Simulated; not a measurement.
With PBEsol (plane waves, PAW), Ta₂C in the trigonal phase (P-3m1; Ta on 2d, C on 1a) relaxes to a = 3.095 Å, c = 4.922 Å. C has 6 nearest neighbours from 2.18 Å (octahedral). Its formation energy from the elements is -64 kJ/mol of atoms, with no fitted shifts.

Electronic character: metallic (no gap). Gap from PBEsol with spin–orbit coupling: none (metallic).

The bulk modulus is 272 GPa. The relaxed-ion elastic constants in GPa are C11 = 493, C12 = 168, C13 = 151, C14 = -49.0, C33 = 521, C44 = 134. The elastic constants imply a Debye temperature near 431 K. The highest mode at Γ lies at 666 cm^-1.

Measured, for comparison: ΔH_f (eV/atom) -0.72 [room temperature; 298 K; as given in Amanda Wang, Ryan Kingsbury, Matthew McDermott et al., Scientific Reports (2021), doi:10.1038/s41598-021-94550-5] against -0.66. The calculation is for a static lattice.

The first step of the workflow began from a Materials Project structure, measured or hypothetical; the Crystallography Open Database files this formula in space group No. 164, but the cells were not matched. Its standing as an ambient phase is unchecked. Symmetry was held in the PBEsol relaxation; of distortions, only those at the zone centre were tested. No spin polarisation was allowed. As this level gives no gap, shear constants depend on the k-mesh and smearing (Fermi–Dirac, 0.1 eV here). As this level gives no gap, phonon frequencies hold no LO–TO term and depend on the k-mesh and smearing (Fermi–Dirac, 0.1 eV here). The references are the lowest solids computed at this level, not always the standard phases. Scalar-relativistic: spin–orbit coupling is off unless named, which matters more the heavier the elements.

Potentials: the later of the program's two PAW sets.
